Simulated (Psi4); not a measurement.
**C3H8 (propane) at HF/def2-SVP**

What is the vertical ionisation energy of C3H8 (propane) at HF/def2-SVP? Input form: a Python script.

Program for the calculation: Psi4 1.11.

1 further run of the same task is left out (set aside as unsound or not needed).

**What was measured.**

NIST CCCBDB quotes, for the gas: dipole moment 0.08 D.

The results are compared with them further down.

**1. Starting point**

C3H8: 11 atoms, total charge 0, spin state singlet. As SMILES, `CCC`. The coordinates come from a PBE0-D4/def2-TZVP relaxation.

Bond lengths: C1–C2 1.519 Å, C2–C3 1.519 Å, C1–H4 1.094 Å, C1–H5 1.094 Å, C1–H6 1.093 Å, C2–H7 1.095 Å, C2–H8 1.095 Å, C3–H9 1.093 Å, C3–H10 1.094 Å, C3–H11 1.094 Å. Some angles: C1–C2–C3 112.7°, C1–C2–H7 109.5°, C1–C2–H8 109.5°, C3–C2–H7 109.5°, C3–C2–H8 109.5°, C2–C1–H4 111.1°, C2–C1–H5 111.1°, C2–C1–H6 111.7°, C2–C3–H9 111.7°, C2–C3–H10 111.0°.

**2. Energy and gradient at HF/def2-SVP**

job.py reads:

```python
import psi4

psi4.set_memory('1600 MB')
psi4.set_num_threads(1)
psi4.core.set_output_file('psi4.out', False)

geom = psi4.geometry("""
0 1
C
C 1 1.519314
C 2 1.519344 1 112.6986
H 1 1.093802 2 111.05526 3 59.74967
H 1 1.093878 4 107.40934 2 121.6069
H 1 1.092538 4 107.72339 5 115.78992
H 2 1.095282 1 109.48846 6 -57.86568
H 2 1.095259 7 105.98003 3 117.98955
H 3 1.092581 2 111.69513 8 -57.87864
H 3 1.093865 9 107.72405 2 122.20698
H 3 1.093899 9 107.7232 10 115.58275
units angstrom
symmetry c1
no_reorient
no_com
""")

psi4.set_options(dict(basis='def2-SVP', puream=True, e_convergence=1e-09, d_convergence=1e-08, scf_type='pk'))

e, wfn = psi4.gradient("scf", return_wfn=True)
psi4.oeprop(wfn, "MULLIKEN_CHARGES", "QUADRUPOLE", "DIPOLE")
print('gradient / Eh bohr^-1')
print(e.np.round(6))
print(f'energy = {wfn.energy():.10f} Eh')
```

On the command line:

```sh
$ python job.py
```

psi4.out:

```text
[...]
  Running in c1 symmetry.
[...]
  Nuclear repulsion =   82.789004575568370
[...]
  Multiplicity = 1
[...]
  Nalpha       = 13
  Nbeta        = 13
[...]
    Number of basis functions: 82
[...]
   @RHF iter   1:  -118.07009593448907   -4.36274e-01   4.97052e-03 DIIS/ADIIS
[...]
   @RHF iter  10:  -118.18209776576089   -3.58114e-12   3.19291e-09 DIIS
[...]
    Orbital Energies [Eh]
    ---------------------
    Doubly Occupied:
       1A    -11.219562     2A    -11.215758     3A    -11.215702
       4A     -1.046095     5A     -0.916628     6A     -0.792071
       7A     -0.625518     8A     -0.600349     9A     -0.552629
      10A     -0.531284    11A     -0.479611    12A     -0.477611
      13A     -0.467215
[...]
  @RHF Final Energy:  -118.18209776576089
   => Energetics <=
    Nuclear Repulsion Energy =             82.7890045755683701
    One-Electron Energy =                -321.6621424033041308
    Two-Electron Energy =                 120.6910400619748884
    Total Energy =                       -118.1820977657608864
[...]
  -Total Gradient:
     Atom            X                  Y                   Z
    ------   -----------------  -----------------  -----------------
       1       -0.000052039762    -0.000245807286     0.004093079699
       2       -0.000004813426    -0.003208333646    -0.002170982782
       3        0.000016443773     0.003706601392    -0.001792088608
       4       -0.000406481764    -0.000529536785     0.000051559343
       5        0.000446974917    -0.000554117478     0.000037657814
       6        0.000005476374     0.000424624454    -0.000202587768
       7        0.000695948609     0.000403479829     0.000276880107
       8       -0.000684424802     0.000394130109     0.000268924495
       9       -0.000000980667    -0.000025024813     0.000502433915
      10        0.000437930280    -0.000175150914    -0.000529664374
      11       -0.000454033532    -0.000190864862    -0.000535211841
[...]
 Multipole Moments:
 ------------------------------------------------------------------------------------
     Multipole            Electronic (a.u.)      Nuclear  (a.u.)        Total (a.u.)
 ------------------------------------------------------------------------------------
 L = 1.  Multiply by 2.5417464519 to convert [e a0] to [Debye]
 Dipole X            :         -0.0001387            0.0001276           -0.0000110
 Dipole Y            :          0.3905143           -0.3728726            0.0176417
 Dipole Z            :          0.2598453           -0.2481490            0.0116963
 Magnitude           :                                                    0.0211668
 L = 2.  Multiply by 1.3450342976 to convert [e a0^2] to [Debye ang]
 Quadrupole XX       :        -32.6143695           16.5656129          -16.0487566
 Quadrupole XY       :         -0.0004026            0.0004547            0.0000521
[...]
  Mulliken Charges: (a.u.)
   Center  Symbol    Alpha    Beta     Spin     Total
       1     C     3.02529  3.02529  0.00000 -0.05058
       2     C     3.06007  3.06007  0.00000 -0.12015
       3     C     3.02532  3.02532  0.00000 -0.05064
       4     H     0.48740  0.48740  0.00000  0.02520
       5     H     0.48740  0.48740  0.00000  0.02520
       6     H     0.48413  0.48413  0.00000  0.03174
       7     H     0.48573  0.48573  0.00000  0.02853
       8     H     0.48574  0.48574  0.00000  0.02853
       9     H     0.48412  0.48412  0.00000  0.03176
      10     H     0.48740  0.48740  0.00000  0.02520
      11     H     0.48740  0.48740  0.00000  0.02520
[...]
```

On the terminal:

```text
gradient / Eh bohr^-1
[[-5.200e-05 -2.460e-04  4.093e-03]
 [-5.000e-06 -3.208e-03 -2.171e-03]
 [ 1.600e-05  3.707e-03 -1.792e-03]
 [-4.060e-04 -5.300e-04  5.200e-05]
 [ 4.470e-04 -5.540e-04  3.800e-05]
 [ 5.000e-06  4.250e-04 -2.030e-04]
 [ 6.960e-04  4.030e-04  2.770e-04]
 [-6.840e-04  3.940e-04  2.690e-04]
 [-1.000e-06 -2.500e-05  5.020e-04]
 [ 4.380e-04 -1.750e-04 -5.300e-04]
 [-4.540e-04 -1.910e-04 -5.350e-04]]
energy = -118.1820977658 Eh
```

Wall time 3.6 s (1 thread of Intel Xeon Platinum 8488C (Sapphire Rapids), shared host); peak memory 0.27 GiB.

**3. The doublet cation, same level**

c3h8.xyz reads:

```xyz
11
C3H8
C     -0.832500     0.724300    -0.658500
C     -0.124000     0.185100     0.572600
C      0.924300    -0.861400     0.234500
H     -1.340400    -0.077400    -1.202300
H     -0.122300     1.189000    -1.348600
H     -1.581700     1.475200    -0.396800
H      0.347000     1.012100     1.114700
H     -0.861000    -0.244700     1.259400
H      1.423000    -1.237800     1.130800
H      1.692700    -0.448800    -0.425700
H      0.475000    -1.715700    -0.280200
```

c3h8.py reads:

```python
import psi4

psi4.set_memory(1600000000)
psi4.set_num_threads(1)
psi4.set_output_file('c3h8.out', False)

with open('c3h8.xyz') as f:
    atoms = ''.join(f.readlines()[2:])
molecule = psi4.geometry('1 2\n' + atoms + 'symmetry c1')

options = {'basis': 'def2-SVP', 'reference': 'uhf', 'puream': True, 'e_convergence': 1e-09, 'd_convergence': 1e-08, 'scf_type': 'pk', 'maxiter': 200}
psi4.set_options(options)

E, wfn = psi4.gradient("scf", molecule=molecule, return_wfn=True)
psi4.oeprop(wfn, "MAYER_INDICES", "QUADRUPOLE", "LOWDIN_CHARGES", title="SCF")
print('gradient / Eh bohr^-1')
print(E.np.round(6))
print(f'energy = {wfn.energy():.10f} Eh')
```

On the command line:

```sh
$ python c3h8.py
```

c3h8.out, shortened:

```text
[...]
  Running in c1 symmetry.
[...]
  Nuclear repulsion =   82.789000547304880
[...]
  Multiplicity = 2
[...]
  Nalpha       = 13
  Nbeta        = 12
[...]
    Number of basis functions: 82
[...]
   @UHF iter   1:  -117.66931406467845   -3.54925e-02   3.89086e-03 DIIS/ADIIS
[...]
   @UHF iter  25:  -117.75164646713998   -1.93836e-11   5.97129e-09 DIIS
[...]
   @S^2 Observed:                7.656350086E-01
[...]
    Orbital Energies [Eh]
    ---------------------
    Alpha Occupied:
       1A    -11.542323     2A    -11.455148     3A    -11.455117
       4A     -1.344304     5A     -1.163929     6A     -1.090472
       7A     -0.958036     8A     -0.853565     9A     -0.809730
      10A     -0.779519    11A     -0.764742    12A     -0.747463
      13A     -0.724080
    Alpha Virtual:
      14A     -0.036708    15A      0.006765    16A      0.023259
      17A      0.038227    18A      0.070098    19A      0.070334
      20A      0.106095    21A      0.107734    22A      0.131655
      23A      0.182446    24A      0.325001    25A      0.347369
[...]
  @UHF Final Energy:  -117.75164646713998
   => Energetics <=
    Nuclear Repulsion Energy =             82.7890005473048802
    One-Electron Energy =                -314.8473627034123865
    Two-Electron Energy =                 114.3067156889675289
    Total Energy =                       -117.7516464671399774
  UHF NO Occupations:
  HONO-2 :   11  A 1.9980578
  HONO-1 :   12  A 1.9954077
[...]
  -Total Gradient:
     Atom            X                  Y                   Z
    ------   -----------------  -----------------  -----------------
       1        0.005859228150    -0.010148560092    -0.038193657895
       2       -0.033346749815     0.049843866534     0.154039849942
       3        0.010161562932    -0.013910159189    -0.036036822394
       4       -0.002266786052     0.005857139227     0.005072557234
       5       -0.005295370900     0.002704508302     0.005408282281
       6       -0.001764300256     0.001753615277     0.000305620774
       7        0.001491226344    -0.028009322398    -0.052700621498
       8        0.021849403296    -0.006859246956    -0.055135688342
       9        0.001316678007    -0.001054123385     0.001897551000
      10       -0.000511026567    -0.001642751698     0.007855342430
      11        0.002506134861     0.001465034379     0.007487586468
[...]
```

The script printed:

```text
gradient / Eh bohr^-1
[[ 0.005859 -0.010149 -0.038194]
 [-0.033347  0.049844  0.15404 ]
 [ 0.010162 -0.01391  -0.036037]
 [-0.002267  0.005857  0.005073]
 [-0.005295  0.002705  0.005408]
 [-0.001764  0.001754  0.000306]
 [ 0.001491 -0.028009 -0.052701]
 [ 0.021849 -0.006859 -0.055136]
 [ 0.001317 -0.001054  0.001898]
 [-0.000511 -0.001643  0.007855]
 [ 0.002506  0.001465  0.007488]]
energy = -117.7516464671 Eh
```

Run time: 4.2 s. Hardware: 1 thread of Intel Xeon Platinum 8488C (Sapphire Rapids), shared host; peak memory 0.27 GiB.

**4. Outcome**

At HF/def2-SVP:

| quantity | value |
| --- | --- |
| singlet C3H8: total energy | -118.18210 Eh |
| singlet C3H8: dipole moment | 0.05 D |
| singlet C3H8: HOMO energy | -12.71 eV |
| singlet C3H8: LUMO energy | 4.77 eV |
| singlet C3H8: HOMO–LUMO gap | 17.48 eV |
| singlet C3H8: largest force on an atom | 0.212 eV/Å |
| doublet cation: total energy | -117.75165 Eh |
| doublet cation: HOMO energy (highest over α and β) | -19.66 eV |
| doublet cation: LUMO energy (lowest over α and β) | -10.60 eV |
| doublet cation: ⟨S²⟩ | 0.766 |
| doublet cation: largest force on an atom | 8.500 eV/Å |
| vertical ionisation energy (to the doublet cation) | 11.713 eV |

What this shows: The vertical ionisation energy comes to 11.71 eV (270 kcal/mol). −ε(HOMO) before ionisation, 12.71 eV, is 1.00 eV above this ionisation energy. Mulliken charges (singlet C3H8) run from -0.12 on C2 to +0.03 on H9. At HF/def2-SVP: Experiment gives 0.08 D for the dipole moment (NIST CCCBDB), so the computed value is 0.03 D (33 %) too low.
